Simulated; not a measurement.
Chalcopyrite CdSnP2 was calculated with rVV10 (PAW).

Numerical settings: plane-wave cutoff 520 eV, 8×8×8 k mesh, Fermi–Dirac smearing 0.01 eV, scalar-relativistic PAW data made under PBE.

Cell (relaxed at this level):

```cif
data_Cd2P4Sn2
_chemical_formula_sum 'Cd2 Sn2 P4'
_space_group_name_H-M_alt 'P 1'
_space_group_IT_number 1
_cell_length_a 7.25401
_cell_length_b 7.25401
_cell_length_c 7.25401
_cell_angle_alpha 131.140
_cell_angle_beta 131.140
_cell_angle_gamma 71.591
loop_
_space_group_symop_operation_xyz
  'x, y, z'
loop_
_atom_site_label
_atom_site_type_symbol
_atom_site_fract_x
_atom_site_fract_y
_atom_site_fract_z
_atom_site_occupancy
Cd1 Cd 0.00000 0.00000 0.00000 1
Cd2 Cd 0.75000 0.25000 0.50000 1
Sn1 Sn 0.50000 0.50000 0.00000 1
Sn2 Sn 0.25000 0.75000 0.50000 1
P1 P 0.87500 0.86949 0.49449 1
P2 P 0.13051 0.62500 0.00551 1
P3 P 0.37500 0.38051 0.50551 1
P4 P 0.61949 0.12500 0.99449 1
```

Q: What does this level give for the bulk modulus B0, band gap and pressure derivative B′ of the bulk modulus?

A: 
* **bulk modulus B0**: 56.5 GPa
* **band gap**: 0.05 eV
* **pressure derivative B′ of the bulk modulus**: 4.9

Measured, for comparison: band gap 1.17 eV (temperature not stated, not corrected to a static lattice, direct or pseudo-direct at Γ; as tabulated in Ghosh et al. (2024), arXiv:2401.16805).

Note: the relaxation could not lower the start's symmetry, so the cell can be a saddle point above a distorted one; the bulk modulus comes from volumes at which shape and atoms were relaxed.

Spin–orbit coupling is not included; it can close the smallest gap of 0.05 eV.

Computed values are for the static lattice.

The result took roughly 29 core-minutes.
